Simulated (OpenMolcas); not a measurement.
**A workflow on H2O (water)**

We compute the energy (HF/3-21G), then a single-point energy (FCI/3-21G), then the excited states of H2O (water). 

The calculation is run with OpenMolcas 26.06.

**The experiment to reproduce.**

From NIST CCCBDB, for the gas: dipole moment 1.85 D.

The results are compared with them further down.

## 1. The molecule

H2O: 3 atoms, total charge 0, spin state singlet. As SMILES, `O`. The coordinates come from a PBE0-D4/def2-TZVP relaxation.

Bond lengths: O1–H2 0.960 Å, O1–H3 0.960 Å. Angles: H2–O1–H3 105.1°.

## 2. The energy at HF/3-21G (run 1)

The input, step1.input:

```
>>> EXPORT MOLCAS_PRINT=2

&GATEWAY
 BasLib = $CurrDir
 Coord
 3
 angstrom
 O       -0.302700       0.200200      -0.140600
 H        0.466500       0.548400       0.315300
 H       -0.163800      -0.748600      -0.174700
 Basis = 3-21G
 Group = NoSym

&SEWARD

&SCF
 PrOrbitals = 1 1
```

The basis set 3-21G is read from a file made from the Basis Set Exchange's data (not shown).

Launch:

```
$ export MOLCAS_MEM=1860
$ pymolcas step1.input > step1.log
```

The program printed:

```text
--- Start Module: gateway ---
[...]
--- Stop Module: gateway /rc=_RC_ALL_IS_WELL_ ---
--- Start Module: seward ---
[...]
      Basis functions           13
--- Stop Module: seward /rc=_RC_ALL_IS_WELL_ ---
--- Start Module: scf ---
[...]
       Convergence after   9 Iterations
[...]
::    Total SCF energy                                -75.5855956010
[...]
      Total spin, S                                     0.0000000000
[...]
      Total electronic charge=   10.000000
      Total            charge=   -0.000000
[...]
      Dipole Moment (debye):
      Origin of the operator (angstrom)=   -0.2519    0.1666   -0.1170
                   X=  1.8877E+00               Y= -1.2486E+00               Z=  8.7682E-01           Total=  2.4272E+00
      Quadrupole Moment (debye*angstrom):
[...]
--- Stop Module: scf /rc=_RC_ALL_IS_WELL_ ---
[...]
```

It took 1.9 s on 1 thread of Arm Neoverse V1, shared host; peak memory 0.37 GiB.

## 3. The energy at FCI/3-21G (run 2)

The input, step2.input:

```
&GATEWAY
BasLib=$CurrDir
Coord
3
angstrom
O       -0.302700       0.200200      -0.140600
H        0.466500       0.548400       0.315300
H       -0.163800      -0.748600      -0.174700
Basis=3-21G
Group=NoSym
&SEWARD
&RASSCF
FileOrb=$CurrDir/step1.ScfOrb
Spin=1
Nactel=8 0 0
Inactive=1
Ras2=12
CIRoot=3 3 1
OrbListing=Nothing
OrbAppear=Compact
CIOnly
```

The basis set 3-21G is read from a file made from the Basis Set Exchange's data (not shown).

Launch:

```
$ export MOLCAS_MEM=1860
$ pymolcas step2.input > step2.log
```

The program printed:

```text
--- Start Module: gateway ---
[...]
--- Stop Module: gateway /rc=_RC_ALL_IS_WELL_ ---
--- Start Module: seward ---
[...]
      Basis functions           13
--- Stop Module: seward /rc=_RC_ALL_IS_WELL_ ---
--- Start Module: rasscf ---
[...]
      Number of active orbitals                 12
[...]
      Spin quantum number                      0.0
[...]
      Active orbitals                           12
[...]
      Number of CSFs                         70785
[...]
      Number of root(s) required                 3
[...]
      printout of CI-coefficients larger than  0.05 for root  1
      energy=     -75.715341
      conf/sym  111111111111     Coeff  Weight
             1  222200000000  -0.98067 0.96171
            63  202202000000   0.05012 0.00251
[...]
      Natural orbitals and occupation numbers for root  1
      sym 1:   1.991270   1.970561   1.974780   1.986410   0.024125   0.025803   0.000886   0.000712   0.012477   0.008227
               0.002778   0.001970
      Natural orbitals and occupation numbers for root  2
      sym 1:   1.992312   1.966820   1.982096   0.995493   0.996688   0.034341   0.002540   0.006978   0.005028   0.011914
               0.003255   0.002535
      Natural orbitals and occupation numbers for root  3
      sym 1:   1.992201   1.978966   1.970988   0.995541   0.034869   0.994491   0.003639   0.002110   0.004969   0.008412
               0.010999   0.002815
[...]
::    RASSCF root number  1 Total energy:    -75.71534083
::    RASSCF root number  2 Total energy:    -75.39495434
::    RASSCF root number  3 Total energy:    -75.31445226
[...]
      Total electronic charge=   10.000000
      Total            charge=   -0.000000
[...]
      Dipole Moment (debye):
      Origin of the operator (angstrom)=   -0.2519    0.1666   -0.1170
                   X=  1.5470E-01               Y= -1.0130E-01               Z=  7.1972E-02           Total=  1.9843E-01
      Quadrupole Moment (debye*angstrom):
[...]
--- Stop Module: rasscf /rc=_RC_ALL_IS_WELL_ ---
[...]
```

Wall time 7.8 s (1 thread of Arm Neoverse V1, shared host); peak memory 0.37 GiB.

The roots found:

```
excited state  energy (eV)
            1        8.718
            2       10.909
```

## 4. The excited states at FCI/3-21G (run 3)

The input, step3.input:

```
&GATEWAY
BasLib=$CurrDir
Coord
3
angstrom
O       -0.302700       0.200200      -0.140600
H        0.466500       0.548400       0.315300
H       -0.163800      -0.748600      -0.174700
Basis=3-21G
Group=NoSym
&SEWARD
&RASSCF
FileOrb=$CurrDir/step1.ScfOrb
Spin=1
Nactel=8 0 0
Inactive=1
Ras2=12
CIRoot=4 4 1
OrbListing=Nothing
OrbAppear=Compact
CIOnly
&RASSI
NrOfJobIphs=1 all
```

The basis set 3-21G is read from a file made from the Basis Set Exchange's data (not shown).

Launch:

```
$ export MOLCAS_MEM=1860
$ pymolcas step3.input > step3.log
```

The program printed (excerpt; [...] marks lines left out):

```text
--- Start Module: gateway ---
[...]
      Basis functions           13
[...]
      Number of active orbitals                 12
[...]
      Spin quantum number                      0.0
[...]
      Active orbitals                           12
[...]
      Number of CSFs                         70785
[...]
      Number of root(s) required                 4
[...]
      printout of CI-coefficients larger than  0.05 for root  1
      energy=     -75.715341
      conf/sym  111111111111     Coeff  Weight
             1  222200000000   0.98067 0.96171
            63  202202000000  -0.05012 0.00251
[...]
      Natural orbitals and occupation numbers for root  1
      sym 1:   1.991270   1.970562   1.974780   1.986410   0.024125   0.025803   0.000886   0.000712   0.012477   0.008227
               0.002778   0.001970
      Natural orbitals and occupation numbers for root  2
      sym 1:   1.992312   1.966820   1.982096   0.995493   0.996688   0.034341   0.002540   0.006978   0.005028   0.011914
               0.003255   0.002535
      Natural orbitals and occupation numbers for root  3
      sym 1:   1.992201   1.978966   1.970988   0.995541   0.034869   0.994491   0.003639   0.002110   0.004969   0.008412
               0.010999   0.002815
      Natural orbitals and occupation numbers for root  4
      sym 1:   1.987920   1.954021   1.153809   1.986557   0.838380   0.044662   0.002679   0.009270   0.012483   0.004407
               0.003549   0.002264
[...]
::    RASSCF root number  1 Total energy:    -75.71534083
::    RASSCF root number  2 Total energy:    -75.39495434
[...]
      Total electronic charge=   10.000000
      Total            charge=   -0.000000
[...]
::    RASSI State    1     Total energy:     -75.71534082680066
::    RASSI State    2     Total energy:     -75.39495434171839
::    RASSI State    3     Total energy:     -75.31445226046053
::    RASSI State    4     Total energy:     -75.29707240886643
[...]
  SPIN-FREE ENERGIES:
  (Shifted by EMIN (a.u.) =        -75.7153408268)
 SF State       Relative EMIN(au)   Rel lowest level(eV)    D:o, cm**(-1)
     1             0.0000000000        0.0000000000              0.0000
     2             0.3203864851        8.7181603936          70316.7057
     3             0.4008885663       10.9087336203          87984.8703
     4             0.4182684179       11.3816634749          91799.3068
[...]
--- Stop Module: rassi /rc=_RC_ALL_IS_WELL_ ---
[...]
```

Run time: 55 s. Hardware: 1 thread of Arm Neoverse V1, shared host; peak memory 0.37 GiB.

The roots found:

```csv
excited state,energy (eV),strength
1,8.718,0.0057
2,10.909,0.0000
3,11.382,0.0938
```

## 5. Outcome

```
                                                           quantity         value
                                      run 1, HF/3-21G: total energy  -75.58560 Eh
                                     run 1, HF/3-21G: dipole moment        2.43 D
                                       run 1, HF/3-21G: HOMO energy     -13.04 eV
                                       run 1, HF/3-21G: LUMO energy       7.16 eV
                                     run 1, HF/3-21G: HOMO–LUMO gap      20.20 eV
                                     run 2, FCI/3-21G: total energy  -75.71534 Eh
                       run 2, FCI/3-21G: dipole moment (CI density)        2.29 D
run 2, FCI/3-21G: lowest excitation energy within this active space       8.72 eV
```

**Reading.** At HF/3-21G: The measured dipole moment is 1.85 D (NIST CCCBDB); the computed value is 0.58 D (31 %) too high. The basis has no diffuse functions, so Rydberg states are missing or pushed up, and the true lowest state may lie lower. The brightest of the 3 transitions from the ground state lies at 11.38 eV (109 nm, f = 0.094); the lowest, at 8.72 eV, has f = 0.006. Mulliken charges (run 3, FCI/3-21G) run from -0.67 on O1 to +0.33 on H2; they depend strongly on the basis.
